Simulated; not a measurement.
In LDA in a plane-wave PAW code, HfS$_{2}$ in the CdI2 type structure (P-3m1) relaxes to a = 3.557 Å, c = 5.680 Å. Hf has 6 nearest neighbours from 2.51 Å (octahedral); S has 3 nearest neighbours from 2.51 Å (trigonal pyramidal). Against the elements it lies at -1.61 eV/atom, with no fitted shifts.

The Kohn–Sham gap is 0.58 eV (indirect). The valence maximum lies on the Γ–M line, 6 % of the way from Γ and the conduction minimum at L (3 equivalent valleys). Electrons at the band edge weigh 0.23, 0.67, 2.5 mₑ (principal values).

The bulk modulus is 31.4 GPa. The relaxed-ion elastic constants in GPa are C11 = 151, C12 = 27.5, C13 = 7.4, C14 = -2.8, C33 = 44.9, C44 = 12.6. The elastic constants imply a Debye temperature near 257 K. Perturbation theory gives ε∞ = 12.2 (xx = yy), 6.76 (zz). Letting the ions move raises it to ε0 = 46.8 (xx = yy), 7.57 (zz). Born charges are Hf +5.32, S -2.66 e. The phonon dispersion is stable (no imaginary branch). Without the LO–TO term the highest mode at Γ lies at 41.3 meV.

Measured, for comparison: gap (eV) 1.80 [fundamental, indirect; temperature not stated; as given in Miłosz Rybak, Tomasz Woźniak, Magdalena Birowska et al., Nanomaterials (2022), arXiv:2210.12074] against 0.58 (no spin–orbit coupling); a (Å) 3.635 [temperature not stated; as given in Torbjörn Björkman, The Journal of Chemical Physics (2014), arXiv:1406.2436] against 3.557; c (Å) 5.830 [temperature not stated; as given in Torbjörn Björkman, The Journal of Chemical Physics (2014), arXiv:1406.2436] against 5.680. The calculation is for a static lattice.

The LDA relaxation kept the symmetry of its start. No spin polarisation was allowed. A crystal of weakly bound layers computed without a dispersion correction: the cell and the soft elastic constants depend strongly on that. The references are the lowest solids computed at this level, not always the standard phases. Spin–orbit coupling is left out wherever it is not named.

Potentials: the later of the program's two PAW sets.
